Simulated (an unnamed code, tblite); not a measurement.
# The cluster MnO2+: spin states and exact exchange, part 2 of 3

Is the singlet the ground state of the cluster MnO2+? Other spin states are computed and compared level by level.

unnamed code, Gaussian basis; as each input shows.

## Step 14: Triplet, MP2/def2-TZVP

Contents of in.yaml:

```yaml
crystal:
  periodic: [false, false, false]
  atoms:
    - {symbol: Mn, position_ang: [-0.601563, 0.724994, -0.535015]}
    - {symbol: O, position_ang: [0.859672, -0.080352, 0.021432]}
    - {symbol: O, position_ang: [-0.258108, -0.644642, 0.513584]}
basis:
  gaussian: {orbitals: def2-TZVP, initial_orbitals: start.molden}
total_charge: 1
magnetization: {spin_polarized: true, initial_magnetization: 2}
correlation: {method: mp2}
scf: {omitted_lower_state_checks: [starts]}
output: {orbitals: {seedname: orbitals}}
```

Started as:

```console
> dft run in.yaml --threads 4 --pin off --events-out ev --progress --plain --max-ram 3916MiB
```

The program printed, cut to the lines that bear on the results:

```text
Functional definition: HF
  name "HF"
  cite "Fock, Z. Phys. 61, 126 (1930) doi:10.1007/BF01340294"
  parent pbe
[...]
838 factors; integrals over basis functions are off by at most 7.2e-4 eV
[...]
mean field -35351.38501882 eV, -1299.1394374122 hartree, gradient 1.6e-6 eV, S^2 3.688683; 0 other end points of the search recorded, 0 dependent functions left out
7 core orbitals not correlated: weight in the atoms' cores, before any rotation towards them, 1.000 or more for the frozen orbitals, at most 0.000 for the correlated occupied ones
reference -35351.38501882 eV, -1299.1394374122 hartree; 14, 12 occupied and 86, 88 virtual orbitals, 838 factors
second order -22.49549830 eV of doubles, -0.00000000 eV of singles
Total energy: -35373.88051712 eV, -1299.9661317266 hartree
Checks for a lower state left out: starts
```

It took 2.4 s on 4 threads of Intel Xeon at 2.60GHz, shared host.

Hartree-Fock HOMO -18.54 eV, LUMO -6.24 eV (over both spins); ⟨S²⟩ 3.689 (pure: 2.00). Doubts: spin contamination.

## Step 15: Triplet, RPA/def2-TZVP

in.yaml: that of step 14 with these lines changed.

```diff
@@ -10,4 +10,4 @@
 magnetization: {spin_polarized: true, initial_magnetization: 2}
-correlation: {method: mp2}
+hamiltonian: {xc: pbe}
+correlation: {method: rpa}
 scf: {omitted_lower_state_checks: [starts]}
-output: {orbitals: {seedname: orbitals}}
```

Same command.

The program printed, cut to the lines that bear on the results:

```text
Functional definition: PBE
  name "PBE"
  cite "Perdew, Burke & Ernzerhof, Phys. Rev. Lett. 77, 3865 (1996) doi:10.1103/PhysRevLett.77.3865"
  parent pbe
[...]
838 factors; integrals over basis functions are off by at most 7.2e-4 eV
[...]
mean field -35394.55465666 eV, -1300.7258923413 hartree, gradient 2.3e-6 eV, S^2 2.931913; 0 other end points of the search recorded, 0 dependent functions left out
7 core orbitals not correlated: weight in the atoms' cores, before any rotation towards them, 1.000 or more for the frozen orbitals, at most 0.000 for the correlated occupied ones
reference -35346.62070588 eV, -1298.9643521412 hartree; 14, 12 occupied and 86, 88 virtual orbitals, 838 factors
Total energy: -35384.75750319 eV, -1300.3658535920 hartree
Checks for a lower state left out: starts
```

Run time: 1.9 s. Hardware: 4 threads of Intel Xeon at 2.60GHz, shared host.

⟨S²⟩ 2.932 (pure: 2.00). Doubts: spin contamination.

## Step 16: Triplet less singlet

The singlet's energies are those of its earlier runs, whose logs aren't repeated here.

```csv
level,triplet less singlet (eV),time
GFN1-xTB,+0.348,-
GFN2-xTB,+0.187,-
HF/def2-TZVP†,-4.687,2.9 s
HF/def2-TZVPP†,-4.712,
PBE-D4/def2-TZVP†,-1.603,2.8 s
BLYP-D4/def2-TZVP†,-1.462,3.3 s
r2SCAN-D4/def2-TZVP†,-1.986,11 s
r2SCANh-D4/def2-TZVP†,-2.163,12 s
PBE0-D4/def2-TZVP†,-2.113,19 s
HSE06-D4/def2-TZVP†,-2.112,4.9 s
BHLYP-D4/def2-TZVP†,-2.732,8.8 s
MP2/def2-TZVP†,-1.096,5.2 s
MP2/def2-TZVPP†,-1.080,
CCSD/def2-TZVPP†,-2.054,
CCSD(T)/def2-TZVPP†,-1.350,34 s
```

Times add the two runs. † marks a level with a doubtful state (flagged, unstable, out of aufbau order, or strongly spin-contaminated); such levels are left out of the summary. Tight binding without a spin term can't rank spin states. CCSD(T)/def2-TZVPP is no safe reference here (large T1 diagnostic, restricted state is unstable towards broken spin symmetry, spin contamination, state flagged by the program).

## Step 17: Relaxing the quintet

Contents of in.yaml:

```yaml
crystal:
  periodic: [false, false, false]
  atoms:
    - {symbol: Mn, position_ang: [-0.586991, 0.707445, -0.522065]}
    - {symbol: O, position_ang: [0.842047, -0.076786, 0.019501]}
    - {symbol: O, position_ang: [-0.255056, -0.630659, 0.502565]}
basis:
  gaussian: {orbitals: def2-TZVP}
total_charge: 1
magnetization: {spin_polarized: true, initial_magnetization: 4}
hamiltonian: {xc: pbe0, dispersion: d4}
scf: {omitted_lower_state_checks: [starts]}
output: {orbitals: {seedname: orbitals}}
relax: {f_tol: 0.02, max_steps: 100}
```

The command is unchanged.

The program printed, cut to the lines that bear on the results:

```text
Functional definition: PBE0
  name "PBE0"
  cite "Adamo & Barone, J. Chem. Phys. 110, 6158 (1999) doi:10.1063/1.478522"
  cite "Perdew, Burke & Ernzerhof, Phys. Rev. Lett. 77, 3865 (1996) doi:10.1103/PhysRevLett.77.3865"
  parent pbe
[...]
812 factors; their error is unknown
[...]
mean field -35394.80882953 eV, -1300.7352330222 hartree, gradient 1.4e-5 eV, S^2 6.230961; 0 other end points of the search recorded, 0 dependent functions left out
[...]
Total energy: -35395.31894779 eV, -1300.7539795223 hartree
Atom 0 at    -0.676291     0.815055    -0.601476 Å, force    -0.000832     0.001002    -0.000739 eV/Å
Atom 1 at     0.883766    -0.132081     0.060506 Å, force     0.000509    -0.000455     0.000329 eV/Å
Atom 2 at    -0.207475    -0.682973     0.540972 Å, force     0.000323    -0.000547     0.000410 eV/Å
Dipole moment:    -0.758452     0.914074    -0.674548 e Å
Checks for a lower state left out: starts
```

Run time: 20 s. Hardware: 4 threads of Intel Xeon at 2.60GHz, shared host.

Relaxation path:

```csv
step,energy from step 1 (eV),largest force component (eV/Å)
1,0.0000,2.4714
2,-0.1052,1.4578
3,-0.2849,2.2939
4,-0.4190,1.2006
5,-0.4795,0.1523
6,-0.4797,0.2479
7,-0.4806,0.0010
```

Close pairs (by a distance rule), those that changed most:

```csv
bond,before (Å),after (Å),change (Å)
Mn1–O2,1.718,1.941,+0.224
Mn1–O3,1.718,1.941,+0.224
O2–O3,1.321,1.313,-0.007
```

## Step 18: Quintet, GFN1-xTB

Tight binding, by tblite at 300 K electronic temperature and without a spin-polarisation term:

```python
tblite.interface.Calculator('GFN1-xTB', numbers, positions, charge=1, uhf=4).singlepoint()
```

Energy -296.7653 eV.

## Step 19: Quintet, GFN2-xTB

Tight binding, by tblite at 300 K electronic temperature and without a spin-polarisation term:

```python
tblite.interface.Calculator('GFN2-xTB', numbers, positions, charge=1, uhf=4).singlepoint()
```

Energy -278.9063 eV.

## Step 20: Quintet, PBE0-D4/def2-TZVP

Contents of in.yaml:

```yaml
crystal:
  periodic: [false, false, false]
  atoms:
    - {symbol: Mn, position_ang: [-0.676291, 0.815055, -0.601476]}
    - {symbol: O, position_ang: [0.883766, -0.132081, 0.060506]}
    - {symbol: O, position_ang: [-0.207475, -0.682973, 0.540972]}
basis:
  gaussian: {orbitals: def2-TZVP, initial_orbitals: start.molden}
total_charge: 1
magnetization: {spin_polarized: true, initial_magnetization: 4}
hamiltonian: {xc: pbe0, dispersion: d4}
output: {orbitals: {seedname: orbitals}}
```

The command is unchanged.

The program printed, cut to the lines that bear on the results:

```text
Functional definition: PBE0
  name "PBE0"
  cite "Adamo & Barone, J. Chem. Phys. 110, 6158 (1999) doi:10.1063/1.478522"
  cite "Perdew, Burke & Ernzerhof, Phys. Rev. Lett. 77, 3865 (1996) doi:10.1103/PhysRevLett.77.3865"
  parent pbe
[...]
812 factors; their error is unknown
[...]
mean field -35395.28996223 eV, -1300.7529143226 hartree, gradient 2.8e-6 eV, S^2 6.957625; 8 other end points of the search recorded, 0 dependent functions left out
reference -35395.28998788 eV, -1300.7529152654 hartree; 22, 18 occupied and 85, 89 virtual orbitals, 812 factors
Total energy: -35395.31894779 eV, -1300.7539795223 hartree
```

Wall time 7.5 s (4 threads of Intel Xeon at 2.60GHz, shared host).

HOMO -12.84 eV, LUMO -9.77 eV (over both spins); ⟨S²⟩ 6.958 (pure: 6.00); the next solution that the search met lies 0.410 eV higher. Doubts: spin contamination.

## Step 21: Quintet, PBE-D4/def2-TZVP

in.yaml: that of step 20 with these lines changed.

```diff
@@ -10,3 +10,4 @@
 magnetization: {spin_polarized: true, initial_magnetization: 4}
-hamiltonian: {xc: pbe0, dispersion: d4}
+hamiltonian: {xc: pbe, dispersion: d4}
+scf: {omitted_lower_state_checks: [starts]}
 output: {orbitals: {seedname: orbitals}}
```

Launched as before.

The program printed, cut to the lines that bear on the results:

```text
Functional definition: PBE
  name "PBE"
  cite "Perdew, Burke & Ernzerhof, Phys. Rev. Lett. 77, 3865 (1996) doi:10.1103/PhysRevLett.77.3865"
  parent pbe
[...]
744 factors; their error is unknown
[...]
mean field -35395.06518440 eV, -1300.7446538898 hartree, gradient 2.6e-6 eV, S^2 6.845640; 0 other end points of the search recorded, 0 dependent functions left out
reference -35395.06521923 eV, -1300.7446551698 hartree; 22, 18 occupied and 85, 89 virtual orbitals, 744 factors
Total energy: -35395.10045067 eV, -1300.7459499014 hartree
Checks for a lower state left out: starts
```

Run time: 1.7 s. Hardware: 4 threads of Intel Xeon at 2.60GHz, shared host.

HOMO -11.33 eV, LUMO -10.98 eV (over both spins); ⟨S²⟩ 6.846 (pure: 6.00). Doubts: spin contamination.

## Step 22: Quintet, r2SCAN-D4/def2-TZVP

in.yaml: that of step 21 with these lines changed.

```diff
@@ -10,3 +10,3 @@
 magnetization: {spin_polarized: true, initial_magnetization: 4}
-hamiltonian: {xc: pbe, dispersion: d4}
+hamiltonian: {xc: r2scan, dispersion: d4}
 scf: {omitted_lower_state_checks: [starts]}
```

Same command.

The program printed, cut to the lines that bear on the results:

```text
Functional definition: r2SCAN
  name "r2SCAN"
  cite "Furness, Kaplan, Ning, Perdew & Sun, J. Phys. Chem. Lett. 11, 8208 (2020) doi:10.1021/acs.jpclett.0c02405"
  cite "Furness, Kaplan, Ning, Perdew & Sun, J. Phys. Chem. Lett. 11, 9248 (2020) doi:10.1021/acs.jpclett.0c03077"
  parent r2scan
[...]
744 factors; their error is unknown
[...]
mean field -35403.05923328 eV, -1301.0384297674 hartree, gradient 7.2e-6 eV, S^2 6.925578; 0 other end points of the search recorded, 0 dependent functions left out
reference -35403.05924454 eV, -1301.0384301813 hartree; 22, 18 occupied and 85, 89 virtual orbitals, 744 factors
Total energy: -35403.06638135 eV, -1301.0386924542 hartree
Checks for a lower state left out: starts
```

Run time: 1.8 s. Hardware: 4 threads of Intel Xeon at 2.60GHz, shared host.

Report: HOMO -11.47 eV, LUMO -10.37 eV (over both spins); ⟨S²⟩ 6.926 (pure: 6.00). Doubts: spin contamination.

## Step 23: Quintet, BHLYP-D4/def2-TZVP

in.yaml: that of step 22 with these lines changed.

```diff
@@ -10,3 +10,3 @@
 magnetization: {spin_polarized: true, initial_magnetization: 4}
-hamiltonian: {xc: r2scan, dispersion: d4}
+hamiltonian: {xc: {name: BHLYP}, dispersion: d4}
 scf: {omitted_lower_state_checks: [starts]}
```

Same command.

The program printed, cut to the lines that bear on the results:

```text
Functional definition: BHLYP
  name "BHLYP"
  cite "Becke, J. Chem. Phys. 98, 1372 (1993) doi:10.1063/1.464304"
  cite "Becke, Phys. Rev. A 38, 3098 (1988) doi:10.1103/PhysRevA.38.3098"
  cite "Lee, Yang & Parr, Phys. Rev. B 37, 785 (1988) doi:10.1103/PhysRevB.37.785"
[...]
921 factors; their error is unknown
[...]
mean field -35402.59124322 eV, -1301.0212314502 hartree, gradient 8.9e-6 eV, S^2 6.985614; 0 other end points of the search recorded, 0 dependent functions left out
reference -35402.59137155 eV, -1301.0212361662 hartree; 22, 18 occupied and 85, 89 virtual orbitals, 921 factors
Total energy: -35402.63865733 eV, -1301.0229738866 hartree
Checks for a lower state left out: starts
```

Wall time 2.3 s (4 threads of Intel Xeon at 2.60GHz, shared host).

Report: HOMO -14.32 eV, LUMO -8.95 eV (over both spins); ⟨S²⟩ 6.986 (pure: 6.00). Doubts: spin contamination.

## Step 24: Quintet, r2SCANh-D4/def2-TZVP

in.yaml: that of step 23 with these lines changed.

```diff
@@ -10,3 +10,3 @@
 magnetization: {spin_polarized: true, initial_magnetization: 4}
-hamiltonian: {xc: {name: BHLYP}, dispersion: d4}
+hamiltonian: {xc: {name: r2SCANh}, dispersion: d4}
 scf: {omitted_lower_state_checks: [starts]}
```

Launched as before.

The program printed, cut to the lines that bear on the results:

```text
Functional definition: r2SCANh
  name "r2SCANh"
  cite "Bursch, Neugebauer, Ehlert & Grimme, J. Chem. Phys. 156, 134105 (2022) doi:10.1063/5.0086040"
  cite "Furness, Kaplan, Ning, Perdew & Sun, J. Phys. Chem. Lett. 11, 8208 (2020) doi:10.1021/acs.jpclett.0c02405"
  cite "Furness, Kaplan, Ning, Perdew & Sun, J. Phys. Chem. Lett. 11, 9248 (2020) doi:10.1021/acs.jpclett.0c03077"
  parent r2scan
[...]
769 factors; their error is unknown
[...]
mean field -35402.41527363 eV, -1301.0147646868 hartree, gradient 6.9e-6 eV, S^2 6.952020; 0 other end points of the search recorded, 0 dependent functions left out
reference -35402.41528377 eV, -1301.0147650596 hartree; 22, 18 occupied and 85, 89 virtual orbitals, 769 factors
Total energy: -35402.42303785 eV, -1301.0150500168 hartree
Checks for a lower state left out: starts
```

It took 3.3 s on 4 threads of Intel Xeon at 2.60GHz, shared host.

HOMO -12.05 eV, LUMO -10.08 eV (over both spins); ⟨S²⟩ 6.952 (pure: 6.00). Doubts: spin contamination.

## Step 25: Quintet, HF/def2-TZVP

in.yaml: that of step 24 with these lines changed.

```diff
@@ -10,3 +10,3 @@
 magnetization: {spin_polarized: true, initial_magnetization: 4}
-hamiltonian: {xc: {name: r2SCANh}, dispersion: d4}
+hamiltonian: {xc: hf}
 scf: {omitted_lower_state_checks: [starts]}
```

Launched as before.

The program printed, cut to the lines that bear on the results:

```text
Functional definition: HF
  name "HF"
  cite "Fock, Z. Phys. 61, 126 (1930) doi:10.1007/BF01340294"
  parent pbe
[...]
997 factors; their error is unknown
[...]
mean field -35354.88685691 eV, -1299.2681275885 hartree, gradient 6.0e-6 eV, S^2 7.028030; 0 other end points of the search recorded, 0 dependent functions left out
reference -35354.88685691 eV, -1299.2681275885 hartree; 22, 18 occupied and 85, 89 virtual orbitals, 997 factors
Total energy: -35354.88685691 eV, -1299.2681275885 hartree
Checks for a lower state left out: starts
```

It took 0.95 s on 4 threads of Intel Xeon at 2.60GHz, shared host.

From the report: HOMO -16.51 eV, LUMO -7.09 eV (over both spins); ⟨S²⟩ 7.028 (pure: 6.00). Doubts: spin contamination.

## Step 26: Quintet, HSE06-D4/def2-TZVP

in.yaml: that of step 25 with these lines changed.

```diff
@@ -10,3 +10,3 @@
 magnetization: {spin_polarized: true, initial_magnetization: 4}
-hamiltonian: {xc: hf}
+hamiltonian: {xc: hse06, dispersion: d4}
 scf: {omitted_lower_state_checks: [starts]}
```

Launched as before.

The program printed, cut to the lines that bear on the results:

```text
Functional definition: HSE06
  name "HSE06"
  cite "Heyd, Scuseria & Ernzerhof, J. Chem. Phys. 118, 8207 (2003) doi:10.1063/1.1564060"
  cite "Krukau, Vydrov, Izmaylov & Scuseria, J. Chem. Phys. 125, 224106 (2006) doi:10.1063/1.2404663"
  cite "Heyd & Scuseria, J. Chem. Phys. 120, 7274 (2004) doi:10.1063/1.1668634"
  cite "Ernzerhof & Perdew, J. Chem. Phys. 109, 3313 (1998) doi:10.1063/1.476928"
[...]
812 factors; their error is unknown
54 factors; integrals over basis functions are off by at most 1.2e-6 eV
[...]
mean field -35394.95578840 eV, -1300.7406336609 hartree, gradient 4.9e-6 eV, S^2 6.957431; 0 other end points of the search recorded, 0 dependent functions left out
reference -35394.95582257 eV, -1300.7406349166 hartree; 22, 18 occupied and 85, 89 virtual orbitals, 812 factors
Total energy: -35394.98286116 eV, -1300.7416285667 hartree
Checks for a lower state left out: starts
```

Wall time 2.2 s (4 threads of Intel Xeon at 2.60GHz, shared host).

HOMO -12.42 eV, LUMO -10.15 eV (over both spins); ⟨S²⟩ 6.957 (pure: 6.00). Doubts: spin contamination.

## Step 27: Quintet, BLYP-D4/def2-TZVP

in.yaml: that of step 26 with these lines changed.

```diff
@@ -10,3 +10,3 @@
 magnetization: {spin_polarized: true, initial_magnetization: 4}
-hamiltonian: {xc: hse06, dispersion: d4}
+hamiltonian: {xc: {name: BLYP}, dispersion: d4}
 scf: {omitted_lower_state_checks: [starts]}
```

The command is unchanged.

The program printed, cut to the lines that bear on the results:

```text
Functional definition: BLYP
  name "BLYP"
  cite "Becke, Phys. Rev. A 38, 3098 (1988) doi:10.1103/PhysRevA.38.3098"
  cite "Lee, Yang & Parr, Phys. Rev. B 37, 785 (1988) doi:10.1103/PhysRevB.37.785"
[...]
744 factors; their error is unknown
[...]
mean field -35406.68677729 eV, -1301.1717395510 hartree, gradient 9.3e-7 eV, S^2 6.194088; 1 other end points of the search recorded, 0 dependent functions left out
reference -35406.68703368 eV, -1301.1717489734 hartree; 22, 18 occupied and 85, 89 virtual orbitals, 744 factors
Total energy: -35406.76751430 eV, -1301.1747065814 hartree
Checks for a lower state left out: starts
```

It took 2.7 s on 4 threads of Intel Xeon at 2.60GHz, shared host.

Report: HOMO -11.77 eV, LUMO -11.15 eV (over both spins); ⟨S²⟩ 6.194 (pure: 6.00); the next solution that the search met lies 0.141 eV higher. Doubts: spin contamination.

[end of part 2 of 3]
